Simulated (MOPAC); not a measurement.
Input for MOPAC: PM3 on Si2H6 (SMILES [SiH3][SiH3]), a point of a torsion scan.

```
PM3 1SCF PRECISE CHARGE=0 THREADS=1
H6Si2

Si    -1.14966315 1     0.08610088 1    -0.01343332 1
Si     1.15325417 1    -0.03489318 1     0.00049230 1
H     -1.75022250 1    -0.73974285 1    -1.06527502 1
H     -1.63972240 1     1.44991350 1    -0.23447464 1
H     -1.74475529 1    -0.36274628 1     1.24885891 1
H      1.78678289 1     1.26972010 1    -0.21338611 1
H      1.67633822 1    -0.92008949 1    -1.04439207 1
H      1.68202095 1    -0.54331339 1     1.26967933 1
```

It printed:

```
*******************************************************************************
 **                                                                           **
 **                              MOPAC v23.2.5                                **
 **                                                                           **
 *******************************************************************************
 ** MOPAC's Digital Object Identifier: https://doi.org/10.5281/zenodo.6511958 **
 **                                                                           **
 ** Please cite the open-source release paper for use of this MOPAC version:  **
 ** J. E. Moussa and J. J. P. Stewart (2026)                                  **
 ** MOPAC: An open-source semiempirical molecular orbital program             **
 ** J. Open Source Softw., 11(119), 8025, https://doi.org/10.21105/joss.08025 **
 *******************************************************************************

                              PM3 CALCULATION RESULTS

 *******************************************************************************
 *  PM3        - The PM3 Hamiltonian to be used
 *
 *
 *
 *                 CHARGE ON SYSTEM = 0
 *
 *
 *
 *  PRECISE    - TIGHTER CRITERIA TO BE USED
 *  1SCF       - DO 1 SCF AND THEN STOP
 *  THREADS=1  - MULTI-THREADING NOT USED
 *  T=         - A TIME OF 172800.0 SECONDS REQUESTED
 *  DUMP=N     - RESTART FILE WRITTEN EVERY 7200.0 SECONDS REQUESTED
 *******************************************************************************
PM3 1SCF PRECISE CHARGE=0 THREADS=1
 H6Si2

   ATOM   CHEMICAL          X               Y               Z
  NUMBER   SYMBOL      (ANGSTROMS)     (ANGSTROMS)     (ANGSTROMS)

     1      Si         -1.14966315  *   0.08610088  *  -0.01343332  *
     2      Si          1.15325417  *  -0.03489318  *   0.00049230  *
     3       H         -1.75022250  *  -0.73974285  *  -1.06527502  *
     4       H         -1.63972240  *   1.44991350  *  -0.23447464  *
     5       H         -1.74475529  *  -0.36274628  *   1.24885891  *
     6       H          1.78678289  *   1.26972010  *  -0.21338611  *
     7       H          1.67633822  *  -0.92008949  *  -1.04439207  *
     8       H          1.68202095  *  -0.54331339  *   1.26967933  *



          CARTESIAN COORDINATES

    NO.       ATOM           X           Y           Z

     1        Si         -1.1497      0.0861     -0.0134
     2        Si          1.1533     -0.0349      0.0005
     3         H         -1.7502     -0.7397     -1.0653
     4         H         -1.6397      1.4499     -0.2345
     5         H         -1.7448     -0.3627      1.2489
     6         H          1.7868      1.2697     -0.2134
     7         H          1.6763     -0.9201     -1.0444
     8         H          1.6820     -0.5433      1.2697

  H: (PM3): J. J. P. STEWART, J. COMP. CHEM. 10, 209 (1989).
 Si: (PM3): J. J. P. STEWART, J. COMP. CHEM. 10, 209 (1989).

           Empirical Formula: H6 Si2  =     8 atoms



      MOLECULAR POINT GROUP   :   D3h


      RHF CALCULATION, NO. OF DOUBLY OCCUPIED LEVELS = 7


 -------------------------------------------------------------------------------
 PM3 1SCF PRECISE CHARGE=0 THREADS=1
 H6Si2



     1SCF WAS SPECIFIED, SO BFGS WAS NOT USED
     SCF FIELD WAS ACHIEVED


                              PM3 CALCULATION
                                                       MOPAC v23.2.5 Linux




          FINAL HEAT OF FORMATION =         20.13712 KCAL/MOL =      84.25373 KJ/MOL


          COSMO AREA              =        117.29 SQUARE ANGSTROMS
          COSMO VOLUME            =        108.79 CUBIC ANGSTROMS

          IONIZATION POTENTIAL    =         10.255919 EV
          HOMO LUMO ENERGIES (EV) =        -10.256 -1.375
          NO. OF FILLED LEVELS    =          7
          MOLECULAR WEIGHT        =         62.2184         POINT GROUP:  D3h

          MOLECULAR DIMENSIONS (Angstroms)

            Atom       Atom       Distance
            H     6    H     5     4.15630
            H     8    H     4     3.87146
            H     6    H     7     2.03065


          SCF CALCULATIONS        =          1





   ATOM   CHEMICAL          X               Y               Z
  NUMBER   SYMBOL      (ANGSTROMS)     (ANGSTROMS)     (ANGSTROMS)

     1      Si         -1.14966315  *   0.08610088  *  -0.01343332  *
     2      Si          1.15325417  *  -0.03489318  *   0.00049230  *
     3       H         -1.75022250  *  -0.73974285  *  -1.06527502  *
     4       H         -1.63972240  *   1.44991350  *  -0.23447464  *
     5       H         -1.74475529  *  -0.36274628  *   1.24885891  *
     6       H          1.78678289  *   1.26972010  *  -0.21338611  *
     7       H          1.67633822  *  -0.92008949  *  -1.04439207  *
     8       H          1.68202095  *  -0.54331339  *   1.26967933  *

                             CARTESIAN COORDINATES

   1   Si       -1.149663150     0.086100880    -0.013433320
   2   Si        1.153254170    -0.034893180     0.000492300
   3    H       -1.750222500    -0.739742850    -1.065275020
   4    H       -1.639722400     1.449913500    -0.234474640
   5    H       -1.744755290    -0.362746280     1.248858910
   6    H        1.786782890     1.269720100    -0.213386110
   7    H        1.676338220    -0.920089490    -1.044392070
   8    H        1.682020950    -0.543313390     1.269679330


           Empirical Formula: H6 Si2  =     8 atoms



      MOLECULAR POINT GROUP   :   D3h


                  EIGENVALUES
 -16.92446 -15.90266 -12.77683 -12.77667 -10.87281 -10.87276 -10.25592  -1.37520
   1.04206   1.69890   1.69899   1.70985   2.41096   2.41100


              NET ATOMIC CHARGES AND DIPOLE CONTRIBUTIONS

  ATOM NO.   TYPE          CHARGE      No. of ELECS.   s-Pop       p-Pop
    1         Si           0.348973        3.6510     0.94831     2.70272
    2         Si           0.349011        3.6510     0.94829     2.70270
    3          H          -0.116327        1.1163     1.11633
    4          H          -0.116359        1.1164     1.11636
    5          H          -0.116317        1.1163     1.11632
    6          H          -0.116294        1.1163     1.11629
    7          H          -0.116334        1.1163     1.11633
    8          H          -0.116354        1.1164     1.11635
 DIPOLE           X         Y         Z       TOTAL
 POINT-CHG.     0.001    -0.000     0.000     0.001
 HYBRID        -0.000    -0.000    -0.000     0.000
 SUM            0.000    -0.000     0.000     0.000


          ATOMIC ORBITAL ELECTRON POPULATIONS

     Atom    s        px        py        pz
    1 Si   0.94831   0.92733   0.88775   0.88764
    2 Si   0.94829   0.92732   0.88774   0.88764
    3  H   1.11633
    4  H   1.11636
    5  H   1.11632
    6  H   1.11629
    7  H   1.11633
    8  H   1.11635

 **********************
 *                    *
 * JOB ENDED NORMALLY *
 *                    *
 **********************




 == MOPAC DONE ==
```

The run finished.

Cost: roughly 0.020 core-seconds.
